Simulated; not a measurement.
Results of r²SCAN (PAW) for CsCl-type TlBr.

The cell has the measured lattice parameters. Conventional cell: a = 3.9800 Å, b = 3.9800 Å, c = 3.9800 Å, α = 90.00°, β = 90.00°, γ = 90.00°.

The run gives ω_TO = 37 cm⁻¹, ω_LO = 110 cm⁻¹ and ε∞ = 5.52.

What static dielectric constant follows from the Lyddane–Sachs–Teller relation?

ε0 = ε∞ (ω_LO/ω_TO)² = 5.52 × (110/37)² = 48.8. The run reports 48.3, which rests on the same charges and ε∞, so the match is no test.

Settings: plane-wave cutoff 600 eV, 6×6×6 k mesh, finite displacements, scalar-relativistic PAW data made under PBE.

Measured, for comparison: static dielectric constant 30.4, high-frequency dielectric constant 5.34 (300 K, no zero-point or thermal correction; as tabulated in Rakita et al. (2019), arXiv:1907.03971). Computed (rounded) less measured: static dielectric constant +59 %, high-frequency dielectric constant +3 %.

Note: the cell isn't this level's own, so it is under some stress, which shifts stiffness and frequencies.

The program is a first-principles code.
